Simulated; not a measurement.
# NH3 (singlet): correlated methods under varied settings at scale of all distances = 1.525

Aim: run NH3 (singlet) at one geometry under a spread of methods and options, and see what each costs and gives.

Program: an electronic-structure code, Gaussian basis. Level of theory: the settings change from run to run. These are calculated values, not measurements.

14 further runs of the same task are left out: 3 for a known fault of the program, 9 that didn't finish, 2 set aside as unsound or not needed.

## (1) The system

The geometry derives from a PBE0/def2-TZVP stationary point (not a proven minimum). All distances are scaled together.

4 atoms, charge 0, spin multiplicity 1.

Atoms are counted from 1 here; the program's logs count them from 0.

No contacts short enough for the rule that draws bonds.

## (2) HF/STO-3G

in.yaml

```yaml
crystal:
  periodic: [false, false, false]
  atoms:
    - {symbol: N, position_ang: [0.000528, -0.000108, -0.101685]}
    - {symbol: H, position_ang: [1.431263, 0.019753, 0.478443]}
    - {symbol: H, position_ang: [-0.735966, 1.232521, 0.465895]}
    - {symbol: H, position_ang: [-0.702636, -1.250768, 0.468715]}
basis:
  gaussian: {orbitals: STO-3G}
magnetization: {spin_polarized: false}
hamiltonian: {xc: hf}
accuracy: high
scf: {lower_state_search: light}
output: {forces: true, orbitals: {seedname: orbitals}}
```

Started as:

```
> dft run in.yaml --threads 1 --pin off --events-out ev --progress --plain --max-ram 2393MiB
```

Log:

```text
Functional definition: HF
  name "HF"
  cite "Fock, Z. Phys. 61, 126 (1930) doi:10.1007/BF01340294"
  parent pbe
  exchange = exact_x
  correlation = 0
108 factors; integrals over basis functions are off by at most 1.5e-8 eV
mean field evaluation 1: about -1499.1478 eV, gradient 6.8e0 eV
mean field evaluation 2: about -1499.1427 eV, gradient 6.8e0 eV
mean field evaluation 4: about -1499.3335 eV, gradient 1.1e0 eV
mean field evaluation 8: about -1499.3555 eV, gradient 6.3e-6 eV
mean field -1499.35548178 eV, -55.1002976559 hartree, gradient 2.5e-8 eV, S^2 0.000000; 0 other end points of the search recorded, 0 dependent functions left out
the calculation of the forces begins
reference -1499.35548178 eV, -55.1002976559 hartree; 5, 5 occupied and 3, 3 virtual orbitals, 108 factors
Total energy: -1499.35548178 eV, -55.1002976559 hartree
Atom 0 at     0.000528    -0.000108    -0.101685 Å, force    -0.034211     0.007021     6.586994 eV/Å
Atom 1 at     1.431263     0.019753     0.478443 Å, force    -7.979508    -0.109638    -2.237050 eV/Å
Atom 2 at    -0.735966     1.232521     0.465895 Å, force     4.099743    -6.869112    -2.167114 eV/Å
Atom 3 at    -0.702636    -1.250768     0.468715 Å, force     3.913976     6.971729    -2.182830 eV/Å
Dipole moment:    -0.001392     0.000286     0.267970 e Å
```

It took 0.06 s on 1 thread of Arm Neoverse V1, shared host.

## (3) BCCD on RHF/def2-SVPD

in.yaml, as its differences from that of step 2:

```diff
@@ -8,7 +8,6 @@
 basis:
-  gaussian: {orbitals: STO-3G}
+  gaussian: {orbitals: def2-SVPD}
 magnetization: {spin_polarized: false}
-hamiltonian: {xc: hf}
+correlation: {method: bccd, electrons: outside_noble_gas}
 accuracy: high
-scf: {lower_state_search: light}
-output: {forces: true, orbitals: {seedname: orbitals}}
+scf: {lower_state_search: full}
```

The command is unchanged.

Log:

```text
Functional definition: HF
  name "HF"
  cite "Fock, Z. Phys. 61, 126 (1930) doi:10.1007/BF01340294"
  parent pbe
  exchange = exact_x
  correlation = 0
922 factors; integrals over basis functions are off by at most 2.3e-9 eV
mean field evaluation 1: about -1518.7113 eV, gradient 1.9e1 eV
mean field evaluation 2: about -1518.7126 eV, gradient 1.9e1 eV
mean field evaluation 4: about -1519.7130 eV, gradient 1.5e0 eV
mean field evaluation 8: about -1519.7331 eV, gradient 3.8e-3 eV
mean field evaluation 16: about -1518.7109 eV, gradient 1.9e1 eV
mean field -1519.73305763 eV, -55.8491597560 hartree, gradient 1.3e-8 eV, S^2 0.000000; 0 other end points of the search recorded, 0 dependent functions left out; unrestricted orbitals would lower it
1 core orbitals not correlated: weight in the atoms' cores, before any rotation towards them, 1.000 or more for the frozen orbitals, at most 0.000 for the correlated occupied ones
reference -1519.73305763 eV, -55.8491597560 hartree; 4, 4 occupied and 39, 39 virtual orbitals, 922 factors
second order -6.88673734 eV of doubles, -0.00000000 eV of singles
cycle   1  -6.83234691 eV  change    5.4e-2 eV  update   1.1e-1
cycle   2  -7.22702411 eV  change   -3.9e-1 eV  update   4.8e-2
cycle   3  -7.39143271 eV  change   -1.6e-1 eV  update   2.8e-2
cycle   4  -7.43347689 eV  change   -4.2e-2 eV  update   1.5e-2
cycle   5  -7.44871846 eV  change   -1.5e-2 eV  update   7.3e-3
cycle   6  -7.45418664 eV  change   -5.5e-3 eV  update   3.4e-3
cycle   7  -7.44972363 eV  change    4.5e-3 eV  update   1.2e-3
cycle   8  -7.44951610 eV  change    2.1e-4 eV  update   4.1e-4
cycle   9  -7.44905450 eV  change    4.6e-4 eV  update   1.5e-4
cycle  10  -7.44884875 eV  change    2.1e-4 eV  update   6.2e-5
cycle  11  -7.44888166 eV  change   -3.3e-5 eV  update   2.3e-5
cycle  12  -7.44883727 eV  change    4.4e-5 eV  update   7.3e-6
cycle  13  -7.44884838 eV  change   -1.1e-5 eV  update   2.2e-6
cycle  14  -7.44884885 eV  change   -4.7e-7 eV  update   6.5e-7
cycle  15  -7.44884822 eV  change    6.3e-7 eV  update   3.7e-7
cycle  16  -7.44884847 eV  change   -2.5e-7 eV  update   1.2e-7
cycle  17  -7.44884838 eV  change    8.7e-8 eV  update   5.0e-8
cycle  18  -7.44884836 eV  change    1.7e-8 eV  update   3.3e-8
cycle  19  -7.44884737 eV  change    9.9e-7 eV  update   2.1e-7
cycle  20  -7.44884745 eV  change   -7.8e-8 eV  update   7.9e-8
cycle  21  -7.44884729 eV  change    1.6e-7 eV  update   3.1e-8
cycle  22  -7.44884726 eV  change    2.9e-8 eV  update   9.7e-9
cycle  23  -7.44884726 eV  change    2.9e-9 eV  update   4.2e-9
cycle  24  -7.44884726 eV  change    2.3e-9 eV  update   1.7e-9
cycle  25  -7.44884726 eV  change   -1.8e-9 eV  update  6.6e-10
cycle  26  -7.44884726 eV  change   4.4e-10 eV  update  2.9e-10
Total energy: -1527.18190489 eV, -56.1228998437 hartree
```

Wall time 1.1 s (1 thread of Arm Neoverse V1, shared host).

From the report: correlation -7.4488 eV; largest double amplitude 0.09.

## (4) BCCD(T)/6-31G

in.yaml, as its differences from that of step 3:

```diff
@@ -8,6 +8,5 @@
 basis:
-  gaussian: {orbitals: def2-SVPD}
-magnetization: {spin_polarized: false}
-correlation: {method: bccd, electrons: outside_noble_gas}
-accuracy: high
-scf: {lower_state_search: full}
+  gaussian: {orbitals: 6-31G}
+magnetization: {spin_polarized: true, initial_magnetization: 0}
+hamiltonian: {xc: {name: B3LYP}}
+correlation: {method: bccd_t, electrons: all, diis_vectors: 2}
```

Same command.

Log:

```text
Functional definition: B3LYP
  name "B3LYP"
  cite "Stephens, Devlin, Chabalowski & Frisch, J. Phys. Chem. 98, 11623 (1994) doi:10.1021/j100096a001"
  cite "Becke, Phys. Rev. A 38, 3098 (1988) doi:10.1103/PhysRevA.38.3098"
  cite "Lee, Yang & Parr, Phys. Rev. B 37, 785 (1988) doi:10.1103/PhysRevB.37.785"
  cite "Vosko, Wilk & Nusair, Can. J. Phys. 58, 1200 (1980) doi:10.1139/p80-159"
  parameter a0 = 0.2
  parameter ax = 0.72
  parameter ac = 0.81
  exchange = (1 - a0 - ax)*slater_x + ax*b88_x + a0*exact_x
  correlation = (1 - ac)*vwn_rpa_c + ac*lyp_c
228 factors; integrals over basis functions are off by at most 2.5e-4 eV
mean field evaluation 1: about -1527.4174 eV, gradient 3.0e1 eV
mean field evaluation 2: about -1527.4130 eV, gradient 3.0e1 eV
mean field evaluation 4: about -1530.7509 eV, gradient 1.5e1 eV
mean field evaluation 8: about -1531.9208 eV, gradient 3.1e-2 eV
mean field evaluation 16: about -1531.9208 eV, gradient 7.3e-6 eV
mean field evaluation 32: about -1531.9183 eV, gradient 1.1e-1 eV
mean field -1531.92081549 eV, -56.2970515960 hartree, gradient 7.3e-6 eV, S^2 0.000000; 3 other end points of the search recorded, 0 dependent functions left out
reference -1519.94060237 eV, -55.8567868844 hartree; 5, 5 occupied and 10, 10 virtual orbitals, 228 factors
second order -5.27762354 eV of doubles, -0.27812472 eV of singles
cycle   1  -5.25283839 eV  change    2.8e-1 eV  update   1.2e-1
cycle   2  -5.61833112 eV  change   -3.7e-1 eV  update   6.1e-2
cycle   3  -5.88706886 eV  change   -2.7e-1 eV  update   3.3e-2
cycle   4  -5.93034700 eV  change   -4.3e-2 eV  update   1.4e-2
cycle   5  -5.97151153 eV  change   -4.1e-2 eV  update   6.9e-3
cycle   6  -5.97583325 eV  change   -4.3e-3 eV  update   4.3e-3
cycle   7  -5.97921554 eV  change   -3.4e-3 eV  update   2.1e-3
cycle   8  -5.97415080 eV  change    5.1e-3 eV  update   8.2e-4
cycle   9  -5.97352515 eV  change    6.3e-4 eV  update   3.8e-4
cycle  10  -5.97254218 eV  change    9.8e-4 eV  update   2.4e-4
cycle  11  -5.97185174 eV  change    6.9e-4 eV  update   1.5e-4
cycle  12  -5.97163293 eV  change    2.2e-4 eV  update   9.9e-5
cycle  13  -5.97143765 eV  change    2.0e-4 eV  update   6.3e-5
cycle  14  -5.97141991 eV  change    1.8e-5 eV  update   3.6e-5
cycle  15  -5.97143746 eV  change   -1.8e-5 eV  update   2.2e-5
cycle  16  -5.97144142 eV  change   -4.0e-6 eV  update   1.5e-5
cycle  17  -5.97145171 eV  change   -1.0e-5 eV  update   8.2e-6
cycle  18  -5.97145783 eV  change   -6.1e-6 eV  update   5.6e-6
cycle  19  -5.97146239 eV  change   -4.6e-6 eV  update   3.2e-6
perturbative correction -0.23578187 eV, -0.0086648241 hartree
Total energy: -1526.14784664 eV, -56.0848989039 hartree
```

Run time: 0.93 s. Hardware: 1 thread of Arm Neoverse V1, shared host.

From the report: ⟨S²⟩ of the determinant 0.000 (pure singlet: 0.00); correlation -6.2072 eV; largest double amplitude 0.13.

## (5) CCSDT on RHF/6-31G

in.yaml, as its differences from that of step 4:

```diff
@@ -9,4 +9,4 @@
   gaussian: {orbitals: 6-31G}
-magnetization: {spin_polarized: true, initial_magnetization: 0}
-hamiltonian: {xc: {name: B3LYP}}
-correlation: {method: bccd_t, electrons: all, diis_vectors: 2}
+magnetization: {spin_polarized: false}
+correlation: {method: ccsdt, electrons: valence}
+scf: {lower_state_search: light}
```

The command is unchanged.

Log:

```text
Functional definition: HF
  name "HF"
  cite "Fock, Z. Phys. 61, 126 (1930) doi:10.1007/BF01340294"
  parent pbe
  exchange = exact_x
  correlation = 0
345 factors; integrals over basis functions are off by at most 2.5e-8 eV
mean field evaluation 1: about -1519.3374 eV, gradient 1.8e1 eV
mean field evaluation 2: about -1519.3375 eV, gradient 1.8e1 eV
mean field evaluation 4: about -1520.2588 eV, gradient 1.0e0 eV
mean field evaluation 8: about -1520.2711 eV, gradient 2.2e-3 eV
mean field evaluation 16: about -1520.2697 eV, gradient 2.1e-1 eV
mean field -1520.27110603 eV, -55.8689326700 hartree, gradient 1.3e-6 eV, S^2 0.000000; 0 other end points of the search recorded, 0 dependent functions left out; unrestricted orbitals would lower it
mean field evaluation 32: about -1521.4580 eV, gradient 3.4e-3 eV
mean field evaluation 64: about -1521.4542 eV, gradient 1.5e-1 eV
unrestricted determinant -1521.45801974 eV, -55.9125509440 hartree, S^2 1.4818
1 core orbitals not correlated: weight in the atoms' cores, before any rotation towards them, 1.000 or more for the frozen orbitals, at most 0.000 for the correlated occupied ones
reference -1520.27110603 eV, -55.8689326700 hartree; 4, 4 occupied and 10, 10 virtual orbitals, 345 factors
second order -4.80709675 eV of doubles, -0.00000000 eV of singles
cycle   1  -4.87845377 eV  change   -7.1e-2 eV  update   1.1e-1
cycle   2  -5.34591348 eV  change   -4.7e-1 eV  update   7.0e-2
cycle   3  -5.78400497 eV  change   -4.4e-1 eV  update   4.0e-2
cycle   4  -5.80930913 eV  change   -2.5e-2 eV  update   1.6e-2
cycle   5  -5.83364151 eV  change   -2.4e-2 eV  update   1.0e-2
cycle   6  -5.84868736 eV  change   -1.5e-2 eV  update   4.0e-3
cycle   7  -5.84403319 eV  change    4.7e-3 eV  update   1.2e-3
cycle   8  -5.84380472 eV  change    2.3e-4 eV  update   4.4e-4
cycle   9  -5.84408342 eV  change   -2.8e-4 eV  update   1.8e-4
cycle  10  -5.84379620 eV  change    2.9e-4 eV  update   7.6e-5
cycle  11  -5.84383978 eV  change   -4.4e-5 eV  update   2.2e-5
cycle  12  -5.84382296 eV  change    1.7e-5 eV  update   9.1e-6
cycle  13  -5.84382970 eV  change   -6.7e-6 eV  update   4.2e-6
cycle  14  -5.84382788 eV  change    1.8e-6 eV  update   1.6e-6
cycle  15  -5.84382826 eV  change   -3.8e-7 eV  update   7.0e-7
cycle  16  -5.84382986 eV  change   -1.6e-6 eV  update   3.6e-7
cycle  17  -5.84382984 eV  change    1.9e-8 eV  update   1.2e-7
Total energy: -1526.11493587 eV, -56.0836894554 hartree
```

It took 0.39 s on 1 thread of Arm Neoverse V1, shared host.

From the report: correlation -5.8438 eV; T1 0.037; largest double amplitude 0.14.

## (6) CASSCF(2,10)/6-31G

in.yaml, as its differences from that of step 5:

```diff
@@ -9,4 +9,3 @@
   gaussian: {orbitals: 6-31G}
-magnetization: {spin_polarized: false}
-correlation: {method: ccsdt, electrons: valence}
-scf: {lower_state_search: light}
+correlation: {active_space: {window: {electrons: 2, orbitals: 10}}}
+output: {forces: true}
```

Launched as before.

Log:

```text
Functional definition: HF
  name "HF"
  cite "Fock, Z. Phys. 61, 126 (1930) doi:10.1007/BF01340294"
  parent pbe
  exchange = exact_x
  correlation = 0
228 factors; integrals over basis functions are off by at most 2.5e-4 eV
mean field evaluation 1: about -1519.3374 eV, gradient 1.8e1 eV
mean field evaluation 2: about -1519.3374 eV, gradient 1.8e1 eV
mean field evaluation 4: about -1520.2588 eV, gradient 1.0e0 eV
mean field evaluation 8: about -1520.2710 eV, gradient 2.2e-3 eV
mean field -1520.27103157 eV, -55.8689299335 hartree, gradient 1.3e-6 eV, S^2 0.000000; 0 other end points of the search recorded, 0 dependent functions left out
reference -1520.27103157 eV, -55.8689299335 hartree; 5, 5 occupied and 10, 10 virtual orbitals, 228 factors
state -1521.62519171 eV, -55.9186944008 hartree
the calculation of the forces begins
WARN: the results are in doubt because the forces break the atoms' symmetry
Total energy: -1521.62519171 eV, -55.9186944008 hartree
Atom 0 at     0.000528    -0.000108    -0.101685 Å, force     0.852224     1.560995     3.678765 eV/Å
Atom 1 at     1.431263     0.019753     0.478443 Å, force    -5.547802    -0.072251    -1.491633 eV/Å
Atom 2 at    -0.735966     1.232521     0.465895 Å, force     2.853197    -4.773396    -1.442992 eV/Å
Atom 3 at    -0.702636    -1.250768     0.468715 Å, force     1.842381     3.284652    -0.744140 eV/Å
Dipole moment:     0.036822     0.069266     0.335001 e Å
In doubt: the forces break the atoms' symmetry
```

Run time: 1.1 s. Hardware: 1 thread of Arm Neoverse V1, shared host.

From the report: 100 determinants; active occupations 1.86, 0.13, 0.00, 0.00, 0.00, 0.00, 0.00, 0.00, 0.00, 0.00. The program marks this result as in doubt; its last lines say why.

(Part 1 of 2 ends here.)
